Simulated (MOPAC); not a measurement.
# C4H10O (tert-butanol) at PM7

Aim: a structure relaxation of C4H10O (tert-butanol). 

The results are computed with MOPAC 23.2.5.

5 further runs of the same task are left out: 5 set aside as unsound or not needed.

**Experimental background.**

From CRC Handbook of Chemistry and Physics, for the gas at 298.15 K: heat of formation -74.7 kcal/mol.

How close the calculation comes is told below.

**1. The molecule**

C4H10O: 15 atoms, total charge 0, spin state singlet. As SMILES, `CC(C)(C)O`. All atoms were displaced at random from a relaxed shape. The run starts from this shape.

Bond lengths: C1–C2 1.524 Å, C2–C3 1.529 Å, C2–C4 1.553 Å, C2–O5 1.398 Å, C1–H6 1.085 Å, C1–H7 1.082 Å, C1–H8 1.090 Å, C3–H9 1.081 Å, C3–H10 1.084 Å, C3–H11 1.086 Å, C4–H12 1.070 Å, C4–H13 1.079 Å, C4–H14 1.071 Å, O5–H15 0.971 Å. Some angles: C1–C2–C3 110.1°, C1–C2–C4 109.0°, C1–C2–O5 110.6°, C3–C2–C4 109.9°, C3–C2–O5 106.3°, C4–C2–O5 111.0°, C2–C1–H6 110.1°, C2–C1–H7 109.7°, C2–C1–H8 111.0°, C2–C3–H9 108.8°.

**2. A structure relaxation at PM7**

File c4h10o.mop:

```
PM7 GRADIENTS DISP MULLIK CYCLES=300 EF GNORM=0.05 AUX(PRECISION=6) THREADS=1
optimise of C4H10O
CC(C)(C)O
C     -1.246849 1     0.484550 1     0.511268 1
C      0.147601 1     0.218015 1    -0.043628 1
C      1.037055 1    -0.388303 1     1.041664 1
C      0.036378 1    -0.760716 1    -1.244086 1
O      0.759907 1     1.414557 1    -0.428660 1
H     -1.194839 1     1.208644 1     1.317369 1
H     -1.876344 1     0.893446 1    -0.267393 1
H     -1.709218 1    -0.437330 1     0.863454 1
H      1.114610 1     0.313056 1     1.860095 1
H      2.036255 1    -0.557296 1     0.655618 1
H      0.626544 1    -1.328187 1     1.398048 1
H     -0.361824 1    -1.699798 1    -0.919351 1
H      1.023049 1    -0.925279 1    -1.649253 1
H     -0.564895 1    -0.340582 1    -2.024504 1
H      0.209602 1     1.841777 1    -1.104844 1
```

On the command line:

```bash
mopac c4h10o.mop
```

c4h10o.out:

```text
MOPAC v23.2.5
PM7 CALCULATION RESULTS

 *  PM7        - The PM7 Hamiltonian to be used
 *  EF         - USE EF ROUTINE FOR MINIMUM SEARCH
 *  THREADS=1  - MULTI-THREADING NOT USED
 *  CYCLES=    - DO A MAXIMUM OF 300 STEPS
 *  GNORM      - EXIT WHEN GRADIENT NORM DROPS BELOW 0.050
 *  AUX        - OUTPUT AUXILIARY INFORMATION
 *  GRADIENTS  - ALL GRADIENTS TO BE PRINTED
 *  DISP       - PRINT DISPERSION AND HYDROGEN BOND ENERGIES
 *  MULLIK     - THE MULLIKEN ANALYSIS TO BE PERFORMED
PM7 GRADIENTS DISP MULLIK CYCLES=300 EF GNORM=0.05 AUX(PRECISION=6) THREADS=1
 optimise of C4H10O
 CC(C)(C)O
   ATOM   CHEMICAL          X               Y               Z
  NUMBER   SYMBOL      (ANGSTROMS)     (ANGSTROMS)     (ANGSTROMS)

     1       C         -1.24684900  *   0.48455000  *   0.51126800  *
     2       C          0.14760100  *   0.21801500  *  -0.04362800  *
     3       C          1.03705500  *  -0.38830300  *   1.04166400  *
     4       C          0.03637800  *  -0.76071600  *  -1.24408600  *
     5       O          0.75990700  *   1.41455700  *  -0.42866000  *
     6       H         -1.19483900  *   1.20864400  *   1.31736900  *
     7       H         -1.87634400  *   0.89344600  *  -0.26739300  *
     8       H         -1.70921800  *  -0.43733000  *   0.86345400  *
     9       H          1.11461000  *   0.31305600  *   1.86009500  *
    10       H          2.03625500  *  -0.55729600  *   0.65561800  *
    11       H          0.62654400  *  -1.32818700  *   1.39804800  *
    12       H         -0.36182400  *  -1.69979800  *  -0.91935100  *
    13       H          1.02304900  *  -0.92527900  *  -1.64925300  *
    14       H         -0.56489500  *  -0.34058200  *  -2.02450400  *
    15       H          0.20960200  *   1.84177700  *  -1.10484400  *

          CARTESIAN COORDINATES

    NO.       ATOM           X           Y           Z

     1         C         -1.2468      0.4846      0.5113
     2         C          0.1476      0.2180     -0.0436
     3         C          1.0371     -0.3883      1.0417
     4         C          0.0364     -0.7607     -1.2441
     5         O          0.7599      1.4146     -0.4287
     6         H         -1.1948      1.2086      1.3174
     7         H         -1.8763      0.8934     -0.2674
     8         H         -1.7092     -0.4373      0.8635
     9         H          1.1146      0.3131      1.8601
    10         H          2.0363     -0.5573      0.6556
    11         H          0.6265     -1.3282      1.3980
    12         H         -0.3618     -1.6998     -0.9194
    13         H          1.0230     -0.9253     -1.6493
    14         H         -0.5649     -0.3406     -2.0245
    15         H          0.2096      1.8418     -1.1048

           Empirical Formula: C4 H10 O  =    15 atoms

      MOLECULAR POINT GROUP   :   C1

      RHF CALCULATION, NO. OF DOUBLY OCCUPIED LEVELS = 16

          Geometry optimization using EF

          DIAGONAL MATRIX USED AS START HESSIAN

 CYCLE:     1 TIME:   0.000 TIME LEFT:  2.00D  GRAD.:    51.923 HEAT: -72.62519
 CYCLE:     2 TIME:   0.004 TIME LEFT:  2.00D  GRAD.:    51.954 HEAT: -73.09823
 CYCLE:     3 TIME:   0.000 TIME LEFT:  2.00D  GRAD.:    41.248 HEAT: -73.53963
 CYCLE:     4 TIME:   0.000 TIME LEFT:  2.00D  GRAD.:    20.560 HEAT: -74.17284
 CYCLE:     5 TIME:   0.004 TIME LEFT:  2.00D  GRAD.:    22.663 HEAT: -74.25702
 CYCLE:     6 TIME:   0.000 TIME LEFT:  2.00D  GRAD.:    17.284 HEAT: -74.41404
 CYCLE:     7 TIME:   0.000 TIME LEFT:  2.00D  GRAD.:    17.017 HEAT: -74.45948
 CYCLE:     8 TIME:   0.004 TIME LEFT:  2.00D  GRAD.:    15.180 HEAT: -74.49771
 CYCLE:     9 TIME:   0.000 TIME LEFT:  2.00D  GRAD.:    12.307 HEAT: -74.56071
 CYCLE:    10 TIME:   0.000 TIME LEFT:  2.00D  GRAD.:     7.790 HEAT: -74.61366
 CYCLE:    11 TIME:   0.004 TIME LEFT:  2.00D  GRAD.:     9.018 HEAT: -74.63154
 CYCLE:    12 TIME:   0.000 TIME LEFT:  2.00D  GRAD.:     8.267 HEAT: -74.65668
 CYCLE:    13 TIME:   0.000 TIME LEFT:  2.00D  GRAD.:     4.875 HEAT: -74.69165
 CYCLE:    14 TIME:   0.000 TIME LEFT:  2.00D  GRAD.:     3.249 HEAT: -74.71032
 CYCLE:    15 TIME:   0.004 TIME LEFT:  2.00D  GRAD.:     2.582 HEAT: -74.72421
 CYCLE:    16 TIME:   0.000 TIME LEFT:  2.00D  GRAD.:     1.539 HEAT: -74.72990
 CYCLE:    17 TIME:   0.000 TIME LEFT:  2.00D  GRAD.:     1.291 HEAT: -74.73321
 CYCLE:    18 TIME:   0.000 TIME LEFT:  2.00D  GRAD.:     1.150 HEAT: -74.73603
 CYCLE:    19 TIME:   0.004 TIME LEFT:  2.00D  GRAD.:     1.307 HEAT: -74.73708
 CYCLE:    20 TIME:   0.000 TIME LEFT:  2.00D  GRAD.:     1.120 HEAT: -74.73860
 CYCLE:    21 TIME:   0.004 TIME LEFT:  2.00D  GRAD.:     1.004 HEAT: -74.74070
 CYCLE:    22 TIME:   0.000 TIME LEFT:  2.00D  GRAD.:     0.812 HEAT: -74.74252
 CYCLE:    23 TIME:   0.004 TIME LEFT:  2.00D  GRAD.:     0.574 HEAT: -74.74334
 CYCLE:    24 TIME:   0.000 TIME LEFT:  2.00D  GRAD.:     0.493 HEAT: -74.74382
 CYCLE:    25 TIME:   0.004 TIME LEFT:  2.00D  GRAD.:     0.530 HEAT: -74.74436
 CYCLE:    26 TIME:   0.000 TIME LEFT:  2.00D  GRAD.:     0.491 HEAT: -74.74485
 CYCLE:    27 TIME:   0.000 TIME LEFT:  2.00D  GRAD.:     0.462 HEAT: -74.74527
 CYCLE:    28 TIME:   0.000 TIME LEFT:  2.00D  GRAD.:     0.528 HEAT: -74.74577
 CYCLE:    29 TIME:   0.004 TIME LEFT:  2.00D  GRAD.:     0.644 HEAT: -74.74641
 CYCLE:    30 TIME:   0.000 TIME LEFT:  2.00D  GRAD.:     0.694 HEAT: -74.74724
 CYCLE:    31 TIME:   0.000 TIME LEFT:  2.00D  GRAD.:     0.698 HEAT: -74.74834
 CYCLE:    32 TIME:   0.004 TIME LEFT:  2.00D  GRAD.:     0.466 HEAT: -74.74896
 CYCLE:    33 TIME:   0.000 TIME LEFT:  2.00D  GRAD.:     0.400 HEAT: -74.74964
 CYCLE:    34 TIME:   0.000 TIME LEFT:  2.00D  GRAD.:     0.323 HEAT: -74.74983
 CYCLE:    35 TIME:   0.000 TIME LEFT:  2.00D  GRAD.:     0.272 HEAT: -74.75010
 CYCLE:    36 TIME:   0.004 TIME LEFT:  2.00D  GRAD.:     0.294 HEAT: -74.75020
 CYCLE:    37 TIME:   0.000 TIME LEFT:  2.00D  GRAD.:     0.322 HEAT: -74.75033
 CYCLE:    38 TIME:   0.000 TIME LEFT:  2.00D  GRAD.:     0.298 HEAT: -74.75050
 CYCLE:    39 TIME:   0.000 TIME LEFT:  2.00D  GRAD.:     0.365 HEAT: -74.75088
 CYCLE:    40 TIME:   0.004 TIME LEFT:  2.00D  GRAD.:     0.289 HEAT: -74.75100
 CYCLE:    41 TIME:   0.000 TIME LEFT:  2.00D  GRAD.:     0.301 HEAT: -74.75122
 CYCLE:    42 TIME:   0.000 TIME LEFT:  2.00D  GRAD.:     0.280 HEAT: -74.75146
 CYCLE:    43 TIME:   0.004 TIME LEFT:  2.00D  GRAD.:     0.254 HEAT: -74.75197
 CYCLE:    44 TIME:   0.000 TIME LEFT:  2.00D  GRAD.:     0.162 HEAT: -74.75211
 CYCLE:    45 TIME:   0.004 TIME LEFT:  2.00D  GRAD.:     0.132 HEAT: -74.75217
 CYCLE:    46 TIME:   0.000 TIME LEFT:  2.00D  GRAD.:     0.198 HEAT: -74.75223
 CYCLE:    47 TIME:   0.000 TIME LEFT:  2.00D  GRAD.:     0.153 HEAT: -74.75232
 CYCLE:    48 TIME:   0.004 TIME LEFT:  2.00D  GRAD.:     0.357 HEAT: -74.75176
 CYCLE:    49 TIME:   0.000 TIME LEFT:  2.00D  GRAD.:     0.079 HEAT: -74.75244
 CYCLE:    50 TIME:   0.000 TIME LEFT:  2.00D  GRAD.:     0.087 HEAT: -74.75243
 CYCLE:    51 TIME:   0.004 TIME LEFT:  2.00D  GRAD.:     0.065 HEAT: -74.75246
 CYCLE:    52 TIME:   0.000 TIME LEFT:  2.00D  GRAD.:     0.058 HEAT: -74.75247
 CYCLE:    53 TIME:   0.000 TIME LEFT:  2.00D  GRAD.:     0.074 HEAT: -74.75249
 CYCLE:    54 TIME:   0.004 TIME LEFT:  2.00D  GRAD.:     0.066 HEAT: -74.75250
 CYCLE:    55 TIME:   0.000 TIME LEFT:  2.00D  GRAD.:     0.069 HEAT: -74.75252
 CYCLE:    56 TIME:   0.000 TIME LEFT:  2.00D  GRAD.:     0.075 HEAT: -74.75253
 CYCLE:    57 TIME:   0.000 TIME LEFT:  2.00D  GRAD.:     0.065 HEAT: -74.75253
 CYCLE:    58 TIME:   0.004 TIME LEFT:  2.00D  GRAD.:     0.056 HEAT: -74.75253
 CYCLE:    59 TIME:   0.000 TIME LEFT:  2.00D  GRAD.:     0.050 HEAT: -74.75254

     GRADIENT =  0.04977 IS LESS THAN CUTOFF =  0.05000

 -------------------------------------------------------------------------------
 PM7 GRADIENTS DISP MULLIK CYCLES=300 EF GNORM=0.05 AUX(PRECISION=6) THREADS=1
 optimise of C4H10O
 CC(C)(C)O

     GEOMETRY OPTIMISED USING EIGENVECTOR FOLLOWING (EF).
     SCF FIELD WAS ACHIEVED

                              PM7 CALCULATION

          FINAL HEAT OF FORMATION =        -74.75254 KCAL/MOL =    -312.76461 KJ/MOL

          TOTAL ENERGY            =     -21271.69510 KCAL/MOL = ELECTRONIC ENERGY + CORE-CORE REPULSION
          ENERGY OF ATOMS         =      21197.56619 KCAL/MOL
                              SUM =        -74.12891 KCAL/MOL
          DISPERSION ENERGY       =         -0.62362 KCAL/MOL
                              SUM =        -74.75254 KCAL/MOL = FINAL HEAT OF FORMATION

          TOTAL ENERGY            =       -922.42800 EV
          ELECTRONIC ENERGY       =      -3688.73098 EV
          CORE-CORE REPULSION     =       2766.30298 EV
          COSMO AREA              =        123.04 SQUARE ANGSTROMS
          COSMO VOLUME            =        114.60 CUBIC ANGSTROMS

          GRADIENT NORM           =          0.04977          =       0.01285 PER ATOM
          IONIZATION POTENTIAL    =         10.523948 EV
          HOMO LUMO ENERGIES (EV) =        -10.524  3.115
          NO. OF FILLED LEVELS    =         16
          MOLECULAR WEIGHT        =         74.1224         POINT GROUP:  Cs

          MOLECULAR DIMENSIONS (Angstroms)

            Atom       Atom       Distance
            H    14    H     9     4.33944
            H    13    H     8     3.63391
            H    15    H    11     3.57204

          SCF CALCULATIONS        =         63

          WALL-CLOCK TIME         =      0.082 SECONDS
          COMPUTATION TIME        =      0.071 SECONDS

       FINAL  POINT  AND  DERIVATIVES

   PARAMETER     ATOM    TYPE            VALUE        GRADIENT
      1          1  C    CARTESIAN X    -1.269634      0.002163  KCAL/ANGSTROM
      2          1  C    CARTESIAN Y     0.499927      0.003849  KCAL/ANGSTROM
      3          1  C    CARTESIAN Z     0.507756     -0.009364  KCAL/ANGSTROM
      4          2  C    CARTESIAN X     0.126831      0.004539  KCAL/ANGSTROM
      5          2  C    CARTESIAN Y     0.178101     -0.008868  KCAL/ANGSTROM
      6          2  C    CARTESIAN Z    -0.037248      0.001555  KCAL/ANGSTROM
      7          3  C    CARTESIAN X     1.046606      0.003812  KCAL/ANGSTROM
      8          3  C    CARTESIAN Y    -0.385013     -0.002554  KCAL/ANGSTROM
      9          3  C    CARTESIAN Z     1.048278      0.000872  KCAL/ANGSTROM
     10          4  C    CARTESIAN X     0.049641     -0.000235  KCAL/ANGSTROM
     11          4  C    CARTESIAN Y    -0.747427     -0.000094  KCAL/ANGSTROM
     12          4  C    CARTESIAN Z    -1.257120     -0.001379  KCAL/ANGSTROM
     13          5  O    CARTESIAN X     0.762625      0.013120  KCAL/ANGSTROM
     14          5  O    CARTESIAN Y     1.389838      0.004854  KCAL/ANGSTROM
     15          5  O    CARTESIAN Z    -0.418589     -0.002220  KCAL/ANGSTROM
     16          6  H    CARTESIAN X    -1.208380     -0.008756  KCAL/ANGSTROM
     17          6  H    CARTESIAN Y     1.260482      0.006910  KCAL/ANGSTROM
     18          6  H    CARTESIAN Z     1.296279     -0.004646  KCAL/ANGSTROM
     19          7  H    CARTESIAN X    -1.931038     -0.005907  KCAL/ANGSTROM
     20          7  H    CARTESIAN Y     0.889168     -0.019191  KCAL/ANGSTROM
     21          7  H    CARTESIAN Z    -0.271525     -0.004894  KCAL/ANGSTROM
     22          8  H    CARTESIAN X    -1.744690      0.005493  KCAL/ANGSTROM
     23          8  H    CARTESIAN Y    -0.387627      0.004149  KCAL/ANGSTROM
     24          8  H    CARTESIAN Z     0.935999      0.001226  KCAL/ANGSTROM
     25          9  H    CARTESIAN X     1.138010     -0.014399  KCAL/ANGSTROM
     26          9  H    CARTESIAN Y     0.320382      0.007312  KCAL/ANGSTROM
     27          9  H    CARTESIAN Z     1.883956      0.000481  KCAL/ANGSTROM
     28         10  H    CARTESIAN X     2.059762      0.003071  KCAL/ANGSTROM
     29         10  H    CARTESIAN Y    -0.540349     -0.013942  KCAL/ANGSTROM
     30         10  H    CARTESIAN Z     0.656229      0.006674  KCAL/ANGSTROM
     31         11  H    CARTESIAN X     0.676156      0.013683  KCAL/ANGSTROM
     32         11  H    CARTESIAN Y    -1.336456     -0.008083  KCAL/ANGSTROM
     33         11  H    CARTESIAN Z     1.436789      0.001093  KCAL/ANGSTROM
     34         12  H    CARTESIAN X    -0.321516     -0.015139  KCAL/ANGSTROM
     35         12  H    CARTESIAN Y    -1.739181      0.007138  KCAL/ANGSTROM
     36         12  H    CARTESIAN Z    -0.982411     -0.001317  KCAL/ANGSTROM
     37         13  H    CARTESIAN X     1.042425      0.009406  KCAL/ANGSTROM
     38         13  H    CARTESIAN Y    -0.873852      0.009477  KCAL/ANGSTROM
     39         13  H    CARTESIAN Z    -1.706867      0.003994  KCAL/ANGSTROM
     40         14  H    CARTESIAN X    -0.611122     -0.005356  KCAL/ANGSTROM
     41         14  H    CARTESIAN Y    -0.346375      0.008607  KCAL/ANGSTROM
     42         14  H    CARTESIAN Z    -2.030979      0.006992  KCAL/ANGSTROM
     43         15  H    CARTESIAN X     0.264105     -0.005496  KCAL/ANGSTROM
     44         15  H    CARTESIAN Y     1.848217      0.000435  KCAL/ANGSTROM
     45         15  H    CARTESIAN Z    -1.116092      0.000927  KCAL/ANGSTROM

   ATOM   CHEMICAL          X               Y               Z
  NUMBER   SYMBOL      (ANGSTROMS)     (ANGSTROMS)     (ANGSTROMS)

     1       C         -1.26963431  *   0.49992726  *   0.50775564  *
     2       C          0.12683137  *   0.17810059  *  -0.03724843  *
     3       C          1.04660610  *  -0.38501280  *   1.04827802  *
     4       C          0.04964107  *  -0.74742669  *  -1.25712003  *
     5       O          0.76262461  *   1.38983758  *  -0.41858874  *
     6       H         -1.20838015  *   1.26048162  *   1.29627864  *
     7       H         -1.93103846  *   0.88916827  *  -0.27152527  *
     8       H         -1.74468986  *  -0.38762730  *   0.93599947  *
     9       H          1.13800954  *   0.32038175  *   1.88395638  *
    10       H          2.05976241  *  -0.54034858  *   0.65622871  *
    11       H          0.67615573  *  -1.33645615  *   1.43678870  *
    12       H         -0.32151602  *  -1.73918073  *  -0.98241096  *
    13       H          1.04242535  *  -0.87385203  *  -1.70686717  *
    14       H         -0.61112187  *  -0.34637452  *  -2.03097871  *
    15       H          0.26410456  *   1.84821667  *  -1.11609236  *

                             CARTESIAN COORDINATES

   1    C       -1.269634313     0.499927256     0.507755642
   2    C        0.126831368     0.178100588    -0.037248430
   3    C        1.046606104    -0.385012798     1.048278016
   4    C        0.049641067    -0.747426695    -1.257120025
   5    O        0.762624614     1.389837578    -0.418588737
   6    H       -1.208380147     1.260481620     1.296278640
   7    H       -1.931038463     0.889168273    -0.271525269
   8    H       -1.744689858    -0.387627299     0.935999474
   9    H        1.138009542     0.320381754     1.883956379
  10    H        2.059762410    -0.540348580     0.656228712
  11    H        0.676155726    -1.336456151     1.436788697
  12    H       -0.321516018    -1.739180726    -0.982410962
  13    H        1.042425351    -0.873852026    -1.706867167
  14    H       -0.611121865    -0.346374524    -2.030978715
  15    H        0.264104563     1.848216671    -1.116092360

           Empirical Formula: C4 H10 O  =    15 atoms

      MOLECULAR POINT GROUP   :   Cs

                  EIGENVALUES
 -30.07252 -27.22122 -24.18251 -24.17686 -19.46244 -16.80362 -15.60832 -15.35797
 -14.22835 -13.65387 -13.21662 -12.84191 -12.49576 -12.36333 -11.56351 -10.52395
   3.11535   4.04804   4.09164   4.26480   5.64350   5.68614   5.69501   5.77899
   5.91004   5.95218   6.29815   6.82644   6.96105   7.11607

              NET ATOMIC CHARGES AND DIPOLE CONTRIBUTIONS

  ATOM NO.   TYPE          CHARGE      No. of ELECS.   s-Pop       p-Pop
    1          C          -0.513522        4.5135     1.06466     3.44886
    2          C           0.374608        3.6254     1.06901     2.55638
    3          C          -0.475997        4.4760     1.05935     3.41665
    4          C          -0.513462        4.5135     1.06465     3.44881
    5          O          -0.579881        6.5799     1.84798     4.73190
    6          H           0.162060        0.8379     0.83794
    7          H           0.147075        0.8529     0.85293
    8          H           0.154158        0.8458     0.84584
    9          H           0.160545        0.8395     0.83946
   10          H           0.160686        0.8393     0.83931
   11          H           0.147446        0.8526     0.85255
   12          H           0.154130        0.8459     0.84587
   13          H           0.161995        0.8380     0.83801
   14          H           0.147082        0.8529     0.85292
   15          H           0.313079        0.6869     0.68692
 DIPOLE           X         Y         Z       TOTAL
 POINT-CHG.    -1.392    -1.287    -0.131     1.900
 HYBRID        -0.156     0.255    -0.297     0.421
 SUM           -1.548    -1.033    -0.429     1.909

          ATOMIC ORBITAL ELECTRON POPULATIONS

     Atom    s        px        py        pz
    1  C   1.06466   1.09328   1.18038   1.17520
    2  C   1.06901   0.87889   0.77733   0.90016
    3  C   1.05935   1.14122   1.15361   1.12182
    4  C   1.06465   1.18870   1.14418   1.11593
    5  O   1.84798   1.60394   1.46546   1.66250
    6  H   0.83794
    7  H   0.85293
    8  H   0.84584
    9  H   0.83946
   10  H   0.83931
   11  H   0.85255
   12  H   0.84587
   13  H   0.83801
   14  H   0.85292
   15  H   0.68692

           MULLIKEN POPULATION ANALYSIS

        MULLIKEN POPULATIONS AND CHARGES

      NO.  ATOM   POPULATION      CHARGE
        1    C     4.654177     -0.654177
        2    C     3.614611      0.385389
        3    C     4.613576     -0.613576
        4    C     4.654105     -0.654105
        5    O     6.613314     -0.613314
        6    H     0.789895      0.210105
        7    H     0.808413      0.191587
        8    H     0.800364      0.199636
        9    H     0.791818      0.208182
       10    H     0.791654      0.208346
       11    H     0.808560      0.191440
       12    H     0.800393      0.199607
       13    H     0.789961      0.210039
       14    H     0.808425      0.191575
       15    H     0.660734      0.339266

          Chemical-Potential Equalization

          Energy                    =                  NaN   kcal/mol
          Pot(1)                    =                  NaN   eV
          Dipole correction(1)      =                  NaN   au

 *                    *
 * JOB ENDED NORMALLY *
 *                    *

 TOTAL JOB TIME:             0.08 SECONDS

 == MOPAC DONE ==
```

Run time: 0.1 s. Hardware: 1 thread of Intel Xeon 6975P-C (Granite Rapids), shared host.

Steps, from the record of the run:

```csv
step,energy from the first frame kept (eV),largest force (eV/Å)
0,0.0000,1.2483
3,-0.0671,0.6283
6,-0.0795,0.4643
9,-0.0862,0.1781
12,-0.0896,0.1046
15,-0.0913,0.0272
18,-0.0916,0.0233
21,-0.0918,0.0161
24,-0.0919,0.0095
27,-0.0920,0.0116
30,-0.0921,0.0118
33,-0.0921,0.0054
36,-0.0922,0.0067
39,-0.0922,0.0063
42,-0.0922,0.0061
45,-0.0922,0.0038
48,-0.0922,0.0015
51,-0.0922,0.0013
54,-0.0922,0.0018
57,-0.0922,0.0011
58,-0.0923,0.0009
```

After the run. Bond lengths: C1–C2 1.533 Å, C2–C3 1.530 Å, C2–C4 1.533 Å, C2–O5 1.421 Å, C1–H6 1.097 Å, C1–H7 1.094 Å, C1–H8 1.094 Å, C3–H9 1.097 Å, C3–H10 1.097 Å, C3–H11 1.092 Å, C4–H12 1.094 Å, C4–H13 1.097 Å, C4–H14 1.094 Å, O5–H15 0.972 Å. Some angles: C1–C2–C3 111.9°, C1–C2–C4 111.3°, C1–C2–O5 108.9°, C3–C2–C4 111.9°, C3–C2–O5 103.6°, C4–C2–O5 108.9°, C2–C1–H6 110.5°, C2–C1–H7 111.9°, C2–C1–H8 111.4°, C2–C3–H9 110.7°.

**3. Outcome**

At PM7:

| quantity | value |
| --- | --- |
| total energy at the end | -33.89860 Eh |
| dipole moment | 1.91 D |
| HOMO energy | -10.52 eV |
| LUMO energy | 3.12 eV |
| HOMO–LUMO gap | 13.64 eV |
| dispersion energy | -2.61 kJ/mol |
| heat of formation | -74.8 kcal/mol |

What this shows: At the final geometry: Bond lengths: C1–C2 1.533 Å, C2–C3 1.530 Å, C2–C4 1.533 Å, C2–O5 1.421 Å, C1–H6 1.097 Å, C1–H7 1.094 Å, C1–H8 1.094 Å, C3–H9 1.097 Å, C3–H10 1.097 Å, C3–H11 1.092 Å, C4–H12 1.094 Å, C4–H13 1.097 Å, C4–H14 1.094 Å, O5–H15 0.972 Å. Some angles: C1–C2–C3 111.9°, C1–C2–C4 111.3°, C1–C2–O5 108.9°, C3–C2–C4 111.9°, C3–C2–O5 103.6°, C4–C2–O5 108.9°, C2–C1–H6 110.5°, C2–C1–H7 111.9°, C2–C1–H8 111.4°, C2–C3–H9 110.7°. The optimisation took 58 steps and changed the energy by -0.092 eV. Mulliken charges run from -0.65 on C1 to +0.39 on C2. The measured heat of formation at 298 K is -74.7 kcal/mol (CRC Handbook of Chemistry and Physics); the method is off by -0.1 kcal/mol.
